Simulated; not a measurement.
# BSiHO+ (quartet): correlated methods under varied settings

Aim: run BSiHO+ (quartet) at one geometry under a spread of methods and options, and see what each costs and gives.

Computed with an electronic-structure code, Gaussian basis. Level: the settings change from run to run.

27 further runs of the same task are left out: 9 that didn't finish, 18 set aside as unsound or not needed.

## 1. The system

The geometry is a PBE0/def2-TZVP stationary point (not a proven minimum) of the parent state, kept for this charge and spin.

4 atoms, charge 1, spin multiplicity 4.

Atoms are counted from 1 here; the program's logs count them from 0.

Bond lengths: B1–O2 1.301 Å, B1–H4 1.196 Å, O2–Si3 1.661 Å. Angles: O2–B1–H4 128.4°, B1–O2–Si3 176.8°.

## 2. CASSCF(11,7)/6-31G

Contents of in.yaml:

```yaml
crystal:
  periodic: [false, false, false]
  atoms:
    - {symbol: B, position_ang: [0.000012, -0.289616, 0.856663]}
    - {symbol: O, position_ang: [-0.000018, -0.171632, -0.439229]}
    - {symbol: Si, position_ang: [0.000003, -0.114843, -2.099559]}
    - {symbol: H, position_ang: [0.000004, 0.576091, 1.682126]}
basis:
  gaussian: {orbitals: 6-31G}
total_charge: 1
magnetization: {spin_polarized: false, initial_magnetization: 3}
correlation: {active_space: {window: {electrons: 11, orbitals: 7}}}
```

Launch:

```
dft run in.yaml --threads 1 --pin off --events-out ev --progress --plain --max-ram 2393MiB
```

Standard output:

```text
Functional definition: HF
  name "HF"
  cite "Fock, Z. Phys. 61, 126 (1930) doi:10.1007/BF01340294"
  parent pbe
  exchange = exact_x
  correlation = 0
373 factors; integrals over basis functions are off by at most 2.6e-4 eV
mean field evaluation 1: about -10565.3022 eV, gradient 5.5e1 eV
mean field evaluation 2: about -10565.3128 eV, gradient 5.5e1 eV
mean field evaluation 4: about -10572.1961 eV, gradient 1.7e1 eV
mean field evaluation 8: about -10574.1357 eV, gradient 4.0e0 eV
mean field evaluation 16: about -10574.3982 eV, gradient 3.4e-4 eV
mean field evaluation 32: about -10571.2105 eV, gradient 1.0e0 eV
mean field evaluation 64: about -10572.7944 eV, gradient 2.1e-2 eV
mean field -10574.39823032 eV, -388.6019673799 hartree, gradient 2.0e-6 eV, S^2 3.750000; 4 other end points of the search recorded, 0 dependent functions left out
reference -10574.39823032 eV, -388.6019673799 hartree; 15, 12 occupied and 18, 21 virtual orbitals, 373 factors
state -10574.40337124 eV, -388.6021563050 hartree
Total energy: -10574.40337124 eV, -388.6021563050 hartree
```

Wall time 4.3 s (1 thread of Arm Neoverse N1, shared host).

From the report: 35 determinants; active occupations 2.00, 2.00, 2.00, 2.00, 1.00, 1.00, 1.00.

## 3. BCCD on ROHF/cc-pVDZ

Changes to in.yaml since step 2:

```diff
@@ -8,5 +8,6 @@
 basis:
-  gaussian: {orbitals: 6-31G}
+  gaussian: {orbitals: cc-pVDZ}
 total_charge: 1
 magnetization: {spin_polarized: false, initial_magnetization: 3}
-correlation: {active_space: {window: {electrons: 11, orbitals: 7}}}
+correlation: {method: bccd, electrons: outside_noble_gas}
+output: {forces: true}
```

The command is unchanged.

Standard output:

```text
Functional definition: HF
  name "HF"
  cite "Fock, Z. Phys. 61, 126 (1930) doi:10.1007/BF01340294"
  parent pbe
  exchange = exact_x
  correlation = 0
487 factors; integrals over basis functions are off by at most 9.0e-4 eV
mean field evaluation 1: about -10564.4795 eV, gradient 5.9e1 eV
mean field evaluation 2: about -10564.5989 eV, gradient 5.8e1 eV
mean field evaluation 4: about -10573.6752 eV, gradient 1.8e1 eV
mean field evaluation 8: about -10575.6973 eV, gradient 3.3e0 eV
mean field evaluation 16: about -10576.2183 eV, gradient 1.3e-1 eV
mean field evaluation 32: about -10576.2134 eV, gradient 9.9e-1 eV
mean field evaluation 64: about -10566.7849 eV, gradient 2.7e1 eV
mean field evaluation 96: about -10572.0465 eV, gradient 7.2e0 eV
mean field evaluation 128: about -10574.8898 eV, gradient 1.2e-1 eV
mean field evaluation 160: about -10573.0262 eV, gradient 2.7e0 eV
mean field evaluation 192: about -10573.4392 eV, gradient 2.4e0 eV
mean field evaluation 224: about -10572.3048 eV, gradient 4.9e0 eV
mean field evaluation 256: about -10568.4025 eV, gradient 2.5e1 eV
mean field evaluation 288: about -10573.0650 eV, gradient 9.2e0 eV
mean field evaluation 320: about -10571.1387 eV, gradient 1.2e-2 eV
mean field evaluation 352: about -10567.6262 eV, gradient 1.7e1 eV
mean field evaluation 384: about -10570.7089 eV, gradient 1.3e1 eV
mean field evaluation 416: about -10574.8902 eV, gradient 4.1e-2 eV
mean field evaluation 448: about -10569.0432 eV, gradient 1.8e-3 eV
mean field evaluation 480: about -10569.6211 eV, gradient 3.5e-4 eV
mean field evaluation 512: about -10572.4167 eV, gradient 4.8e0 eV
mean field evaluation 544: about -10572.1238 eV, gradient 5.8e0 eV
mean field evaluation 576: about -10572.3080 eV, gradient 3.2e0 eV
mean field -10576.21872005 eV, -388.6688691431 hartree, gradient 2.5e-6 eV, S^2 3.750000; 6 other end points of the search recorded, 0 dependent functions left out
mean field evaluation 608: about -10576.2410 eV, gradient 5.3e-1 eV
mean field evaluation 640: about -10574.4859 eV, gradient 4.4e0 eV
mean field evaluation 672: about -10573.1994 eV, gradient 2.8e0 eV
mean field evaluation 704: about -10576.2540 eV, gradient 2.8e-1 eV
determinant -10576.21872005 eV, -388.6688691431 hartree, with singles and doubles -10584.34086945 eV, -388.9673526282 hartree
determinant -10574.89025610 eV, -388.6200489935 hartree, with singles and doubles -10582.73574813 eV, -388.9083655080 hartree
determinant -10573.08276772 eV, -388.5536250208 hartree, with singles and doubles -10580.77879337 eV, -388.8364487468 hartree
7 core orbitals not correlated: weight in the atoms' cores, before any rotation towards them, 1.000 or more for the frozen orbitals, at most 0.000 for the correlated occupied ones
reference -10576.21872005 eV, -388.6688691431 hartree; 8, 5 occupied and 36, 39 virtual orbitals, 487 factors
second order -7.61166436 eV of doubles, -0.01473659 eV of singles
cycle   1  -8.07468081 eV  change    4.7e-2 eV  update   3.4e-2
cycle   2  -8.08709879 eV  change   -1.2e-2 eV  update   1.1e-2
cycle   3  -8.09293284 eV  change   -5.8e-3 eV  update   7.3e-3
cycle   4  -8.08637510 eV  change    6.6e-3 eV  update   4.8e-3
cycle   5  -8.09117591 eV  change   -4.8e-3 eV  update   3.4e-3
cycle   6  -8.09008783 eV  change    1.1e-3 eV  update   2.1e-3
cycle   7  -8.08979818 eV  change    2.9e-4 eV  update   7.6e-4
cycle   8  -8.08963875 eV  change    1.6e-4 eV  update   3.7e-4
cycle   9  -8.08970672 eV  change   -6.8e-5 eV  update   1.6e-4
cycle  10  -8.08971118 eV  change   -4.5e-6 eV  update   7.3e-5
cycle  11  -8.08974995 eV  change   -3.9e-5 eV  update   3.3e-5
cycle  12  -8.08974313 eV  change    6.8e-6 eV  update   1.4e-5
cycle  13  -8.08974809 eV  change   -5.0e-6 eV  update   6.3e-6
cycle  14  -8.08974863 eV  change   -5.4e-7 eV  update   3.0e-6
cycle  15  -8.08974711 eV  change    1.5e-6 eV  update   1.6e-6
WARN: the results are in doubt because among natural orbitals full CI differs from the method by -0.103 eV
the calculation of the forces begins
Total energy: -10584.30846715 eV, -388.9661618659 hartree
Atom 0 at     0.000012    -0.289616     0.856663 Å, force    -0.000146     2.137417    -3.614366 eV/Å
Atom 1 at    -0.000018    -0.171632    -0.439229 Å, force     0.000095    -1.266350     4.953651 eV/Å
Atom 2 at     0.000003    -0.114843    -2.099559 Å, force     0.000014    -0.026851    -2.313587 eV/Å
Atom 3 at     0.000004     0.576091     1.682126 Å, force     0.000036    -0.844216     0.974302 eV/Å
Dipole moment:     0.000016    -0.067677     0.456173 e Å
In doubt: among natural orbitals full CI differs from the method by -0.103 eV
```

Run time: 18 s. Hardware: 1 thread of Arm Neoverse N1, shared host.

From the report: correlation -8.0897 eV; largest double amplitude 0.05. The program marks this result as in doubt; its last lines say why.

## 4. BCCD on ROHF/cc-pVDZ

Changes to in.yaml since step 3:

```diff
@@ -12,2 +12,3 @@
 correlation: {method: bccd, electrons: outside_noble_gas}
-output: {forces: true}
+accuracy: high
+scf: {lower_state_search: off}
```

The command is unchanged.

Standard output:

```text
Functional definition: HF
  name "HF"
  cite "Fock, Z. Phys. 61, 126 (1930) doi:10.1007/BF01340294"
  parent pbe
  exchange = exact_x
  correlation = 0
these checks for a lower state are left out or cut short: stability, starts, cluster_reference, orbital_swaps, neighbouring_geometries, increment
1034 factors; integrals over basis functions are off by at most 3.7e-9 eV
mean field evaluation 1: about -10564.4646 eV, gradient 5.9e1 eV
mean field evaluation 2: about -10564.5680 eV, gradient 5.9e1 eV
mean field evaluation 4: about -10573.6801 eV, gradient 1.8e1 eV
mean field evaluation 8: about -10575.6972 eV, gradient 3.3e0 eV
mean field evaluation 16: about -10576.2184 eV, gradient 1.5e-1 eV
mean field -10576.21883615 eV, -388.6688734100 hartree, gradient 2.9e-8 eV, S^2 3.750000; 0 other end points of the search recorded, 0 dependent functions left out
7 core orbitals not correlated: weight in the atoms' cores, before any rotation towards them, 1.000 or more for the frozen orbitals, at most 0.000 for the correlated occupied ones
reference -10576.21883615 eV, -388.6688734100 hartree; 8, 5 occupied and 36, 39 virtual orbitals, 1034 factors
second order -7.61166726 eV of doubles, -0.01473664 eV of singles
cycle   1  -7.64731566 eV  change   -2.1e-2 eV  update   1.2e-1
cycle   2  -7.96611931 eV  change   -3.2e-1 eV  update   4.9e-2
cycle   3  -8.09903060 eV  change   -1.3e-1 eV  update   3.8e-2
cycle   4  -8.09077672 eV  change    8.3e-3 eV  update   2.0e-2
cycle   5  -8.08399895 eV  change    6.8e-3 eV  update   1.3e-2
cycle   6  -8.09183279 eV  change   -7.8e-3 eV  update   7.5e-3
cycle   7  -8.08833828 eV  change    3.5e-3 eV  update   3.7e-3
cycle   8  -8.08969182 eV  change   -1.4e-3 eV  update   1.8e-3
cycle   9  -8.09022792 eV  change   -5.4e-4 eV  update   9.8e-4
cycle  10  -8.08943880 eV  change    7.9e-4 eV  update   4.1e-4
cycle  11  -8.08958045 eV  change   -1.4e-4 eV  update   1.9e-4
cycle  12  -8.08977972 eV  change   -2.0e-4 eV  update   8.7e-5
cycle  13  -8.08969943 eV  change    8.0e-5 eV  update   3.6e-5
cycle  14  -8.08973195 eV  change   -3.3e-5 eV  update   1.7e-5
cycle  15  -8.08973054 eV  change    1.4e-6 eV  update   7.4e-6
cycle  16  -8.08973032 eV  change    2.2e-7 eV  update   3.7e-6
cycle  17  -8.08972782 eV  change    2.5e-6 eV  update   1.5e-6
cycle  18  -8.08972774 eV  change    8.6e-8 eV  update   7.4e-7
cycle  19  -8.08972753 eV  change    2.1e-7 eV  update   4.2e-7
cycle  20  -8.08972783 eV  change   -3.0e-7 eV  update   2.3e-7
cycle  21  -8.08972792 eV  change   -8.9e-8 eV  update   1.3e-7
cycle  22  -8.08972787 eV  change    5.0e-8 eV  update   7.4e-8
cycle  23  -8.08972787 eV  change    1.0e-9 eV  update   4.2e-8
cycle  24  -8.08972764 eV  change    2.3e-7 eV  update   8.8e-8
cycle  25  -8.08972765 eV  change   -4.4e-9 eV  update   3.7e-8
cycle  26  -8.08972763 eV  change    2.4e-8 eV  update   1.6e-8
cycle  27  -8.08972762 eV  change    2.6e-9 eV  update   8.0e-9
cycle  28  -8.08972762 eV  change   3.2e-10 eV  update   3.8e-9
cycle  29  -8.08972762 eV  change   2.0e-10 eV  update   2.0e-9
cycle  30  -8.08972762 eV  change  -9.0e-10 eV  update  7.4e-10
Total energy: -10584.30856378 eV, -388.9661654168 hartree
Checks for a lower state left out: stability, starts, cluster_reference, orbital_swaps, neighbouring_geometries, increment
```

Wall time 10 s (1 thread of Arm Neoverse N1, shared host); peak memory 0.26 GiB.

From the report: correlation -8.0897 eV; largest double amplitude 0.05.

## 5. CCSD(T) on UHF/cc-pVDZ

Changes to in.yaml since step 4:

```diff
@@ -10,5 +10,4 @@
 total_charge: 1
-magnetization: {spin_polarized: false, initial_magnetization: 3}
-correlation: {method: bccd, electrons: outside_noble_gas}
-accuracy: high
-scf: {lower_state_search: off}
+magnetization: {spin_polarized: true, initial_magnetization: 3}
+correlation: {method: ccsd_t, electrons: valence}
+scf: {lower_state_search: light}
```

The command is unchanged.

Standard output:

```text
Functional definition: HF
  name "HF"
  cite "Fock, Z. Phys. 61, 126 (1930) doi:10.1007/BF01340294"
  parent pbe
  exchange = exact_x
  correlation = 0
487 factors; integrals over basis functions are off by at most 9.0e-4 eV
mean field evaluation 1: about -10564.7034 eV, gradient 4.4e1 eV
mean field evaluation 2: about -10564.8286 eV, gradient 4.4e1 eV
mean field evaluation 4: about -10575.1385 eV, gradient 4.7e0 eV
mean field evaluation 8: about -10575.9454 eV, gradient 1.3e0 eV
mean field evaluation 16: about -10576.2544 eV, gradient 2.2e-1 eV
mean field evaluation 32: about -10576.1866 eV, gradient 9.8e-1 eV
mean field evaluation 64: about -10574.7696 eV, gradient 7.4e0 eV
mean field evaluation 96: about -10573.2957 eV, gradient 4.3e0 eV
mean field evaluation 128: about -10573.0864 eV, gradient 1.4e1 eV
mean field evaluation 160: about -10572.9657 eV, gradient 1.4e-1 eV
mean field evaluation 192: about -10575.5023 eV, gradient 1.2e0 eV
mean field evaluation 224: about -10573.8053 eV, gradient 8.4e-2 eV
mean field evaluation 256: about -10571.5530 eV, gradient 9.6e-4 eV
mean field evaluation 288: about -10573.5328 eV, gradient 2.3e0 eV
mean field evaluation 320: about -10573.6053 eV, gradient 3.5e-4 eV
mean field evaluation 352: about -10567.8022 eV, gradient 4.1e1 eV
mean field evaluation 384: about -10572.9663 eV, gradient 5.0e-4 eV
mean field evaluation 416: about -10573.3521 eV, gradient 6.5e-2 eV
mean field evaluation 448: about -10573.7243 eV, gradient 2.5e0 eV
mean field evaluation 480: about -10571.5647 eV, gradient 1.2e-3 eV
mean field -10576.25527696 eV, -388.6702125850 hartree, gradient 5.1e-6 eV, S^2 3.764613; 10 other end points of the search recorded, 0 dependent functions left out
determinant -10576.25527696 eV, -388.6702125850 hartree, with singles and doubles -10584.34902447 eV, -388.9676523197 hartree
determinant -10574.96571667 eV, -388.6228221185 hartree, with singles and doubles -10582.73935462 eV, -388.9084980439 hartree
determinant -10573.80725071 eV, -388.5802492796 hartree, with singles and doubles -10581.41929830 eV, -388.8599868689 hartree
determinant -10573.60530484 eV, -388.5728279059 hartree, with singles and doubles -10581.26280599 eV, -388.8542358828 hartree
determinant -10573.35229506 eV, -388.5635299680 hartree, with singles and doubles -10580.78418489 eV, -388.8366468816 hartree
determinant -10572.96633860 eV, -388.5493463295 hartree, with singles and doubles -10580.35287882 eV, -388.8207966759 hartree
determinant -10572.84494147 eV, -388.5448850672 hartree, with singles and doubles -10580.76423169 eV, -388.8359136149 hartree
7 core orbitals not correlated: weight in the atoms' cores, before any rotation towards them, 1.000 or more for the frozen orbitals, at most 0.000 for the correlated occupied ones
reference -10576.25527696 eV, -388.6702125850 hartree; 8, 5 occupied and 36, 39 virtual orbitals, 487 factors
second order -7.61707503 eV of doubles, -0.00000000 eV of singles
cycle   1  -8.09523057 eV  change   -1.5e-3 eV  update   4.2e-3
cycle   2  -8.09571515 eV  change   -4.8e-4 eV  update   3.3e-3
cycle   3  -8.09566119 eV  change    5.4e-5 eV  update   2.0e-3
cycle   4  -8.09616361 eV  change   -5.0e-4 eV  update   1.0e-3
cycle   5  -8.09783192 eV  change   -1.7e-3 eV  update   2.5e-4
cycle   6  -8.09824546 eV  change   -4.1e-4 eV  update   1.4e-4
cycle   7  -8.09820984 eV  change    3.6e-5 eV  update   4.4e-5
cycle   8  -8.09818237 eV  change    2.7e-5 eV  update   1.9e-5
cycle   9  -8.09818671 eV  change   -4.3e-6 eV  update   7.7e-6
perturbative correction -0.29292892 eV, -0.0107649393 hartree
Total energy: -10584.64639259 eV, -388.9785803968 hartree
```

Wall time 15 s (1 thread of Arm Neoverse N1, shared host).

From the report: ⟨S²⟩ of the determinant 3.765 (pure quartet: 3.75); correlation -8.3911 eV; T1 0.040; largest double amplitude 0.05.

## 6. MRCISD+Q(relaxed)(7,8)/STO-3G

Contents of in.yaml:

```yaml
crystal:
  periodic: [false, false, false]
  atoms:
    - {symbol: B, position_ang: [0.000012, -0.289616, 0.856663]}
    - {symbol: O, position_ang: [-0.000018, -0.171632, -0.439229]}
    - {symbol: Si, position_ang: [0.000003, -0.114843, -2.099559]}
    - {symbol: H, position_ang: [0.000004, 0.576091, 1.682126]}
basis:
  gaussian: {orbitals: STO-3G, fitting: {mean_field: def2-universal-jkfit}}
total_charge: 1
magnetization: {spin_polarized: false, initial_magnetization: 3}
correlation: {method: fic_mrcisd_q_relaxed, electrons: outside_noble_gas, active_space: {window: {electrons: 7, orbitals: 8}}}
```

The command is unchanged.

Standard output:

```text
Functional definition: HF
  name "HF"
  cite "Fock, Z. Phys. 61, 126 (1930) doi:10.1007/BF01340294"
  parent pbe
  exchange = exact_x
  correlation = 0
298 factors; integrals over basis functions are off by at most 7.5e-3 eV
mean field evaluation 1: about -10442.5941 eV, gradient 3.3e1 eV
mean field evaluation 2: about -10428.6094 eV, gradient 5.8e1 eV
mean field evaluation 4: about -10450.3611 eV, gradient 2.9e0 eV
mean field evaluation 8: about -10450.5008 eV, gradient 1.4e0 eV
mean field evaluation 16: about -10449.2013 eV, gradient 3.2e0 eV
mean field evaluation 32: about -10450.1359 eV, gradient 7.7e-2 eV
mean field evaluation 64: about -10446.9356 eV, gradient 4.4e0 eV
mean field evaluation 96: about -10450.8120 eV, gradient 6.8e0 eV
mean field -10451.12626465 eV, -384.0718061979 hartree, gradient 2.7e-6 eV, S^2 3.750000; 9 other end points of the search recorded, 0 dependent functions left out
reference -10451.12626465 eV, -384.0718061979 hartree; 15, 12 occupied and 5, 8 virtual orbitals, 298 factors
state -10453.04935864 eV, -384.1424785986 hartree
contracted CI cycle   1: correlation -0.00000000 eV, -0.0000000000 hartree, residual 1.04e1 eV
contracted CI cycle   2: correlation -1.87800510 eV, -0.0690154146 hartree, residual 2.73e0 eV
contracted CI cycle   3: correlation -2.02886372 eV, -0.0745593666 hartree, residual 1.37e0 eV
contracted CI cycle   4: correlation -2.06367850 eV, -0.0758387861 hartree, residual 6.88e-1 eV
contracted CI cycle   5: correlation -2.07452891 eV, -0.0762375313 hartree, residual 3.45e-1 eV
contracted CI cycle   6: correlation -2.07744523 eV, -0.0763447042 hartree, residual 1.83e-1 eV
contracted CI cycle   7: correlation -2.07827408 eV, -0.0763751638 hartree, residual 1.10e-1 eV
contracted CI cycle   8: correlation -2.07855559 eV, -0.0763855089 hartree, residual 5.52e-2 eV
contracted CI cycle   9: correlation -2.07863509 eV, -0.0763884307 hartree, residual 2.76e-2 eV
contracted CI cycle  10: correlation -2.07865037 eV, -0.0763889923 hartree, residual 1.39e-2 eV
contracted CI cycle  11: correlation -2.07865475 eV, -0.0763891532 hartree, residual 5.99e-3 eV
contracted CI cycle  12: correlation -2.07865544 eV, -0.0763891785 hartree, residual 3.42e-3 eV
contracted CI cycle  13: correlation -2.07865566 eV, -0.0763891865 hartree, residual 1.54e-3 eV
state -10453.04935864 eV, -384.1424785986 hartree; corrected -10455.23308410 eV, -384.2227290290 hartree
Total energy: -10455.23308410 eV, -384.2227290290 hartree
```

Wall time 11 s (1 thread of Arm Neoverse N1, shared host); peak memory 0.26 GiB.

From the report: 1,568 determinants; active occupations 1.95, 1.91, 1.00, 1.00, 0.99, 0.09, 0.05, 0.00.

## 7. MP2 on UHF/cc-pVDZ

Contents of in.yaml:

```yaml
crystal:
  periodic: [false, false, false]
  atoms:
    - {symbol: B, position_ang: [0.000012, -0.289616, 0.856663]}
    - {symbol: O, position_ang: [-0.000018, -0.171632, -0.439229]}
    - {symbol: Si, position_ang: [0.000003, -0.114843, -2.099559]}
    - {symbol: H, position_ang: [0.000004, 0.576091, 1.682126]}
basis:
  gaussian: {orbitals: cc-pVDZ}
total_charge: 1
magnetization: {spin_polarized: true, initial_magnetization: 3}
hamiltonian: {pseudopotentials: {relativity: none}}
correlation: {method: mp2, electrons: outside_noble_gas}
accuracy: high
```

Launched as before.

Standard output:

```text
Functional definition: HF
  name "HF"
  cite "Fock, Z. Phys. 61, 126 (1930) doi:10.1007/BF01340294"
  parent pbe
  exchange = exact_x
  correlation = 0
1034 factors; integrals over basis functions are off by at most 3.7e-9 eV
mean field evaluation 1: about -10564.6813 eV, gradient 4.4e1 eV
mean field evaluation 2: about -10564.7899 eV, gradient 4.4e1 eV
mean field evaluation 4: about -10575.1391 eV, gradient 4.7e0 eV
mean field evaluation 8: about -10575.9497 eV, gradient 1.3e0 eV
mean field evaluation 16: about -10576.2547 eV, gradient 2.0e-1 eV
mean field evaluation 32: about -10575.0834 eV, gradient 1.5e0 eV
mean field evaluation 64: about -10567.7071 eV, gradient 2.0e1 eV
mean field evaluation 96: about -10570.3719 eV, gradient 4.9e0 eV
mean field evaluation 128: about -10576.2545 eV, gradient 1.7e-1 eV
mean field -10576.25539284 eV, -388.6702168436 hartree, gradient 8.5e-8 eV, S^2 3.764613; 4 other end points of the search recorded, 0 dependent functions left out
7 core orbitals not correlated: weight in the atoms' cores, before any rotation towards them, 1.000 or more for the frozen orbitals, at most 0.000 for the correlated occupied ones
reference -10576.25539284 eV, -388.6702168436 hartree; 8, 5 occupied and 36, 39 virtual orbitals, 1034 factors
second order -7.61707771 eV of doubles, -0.00000000 eV of singles
Total energy: -10583.87247055 eV, -388.9501392864 hartree
```

Run time: 3.3 s. Hardware: 1 thread of Arm Neoverse N1, shared host.

From the report: ⟨S²⟩ of the determinant 3.765 (pure quartet: 3.75).

[end of part 1 of 2]
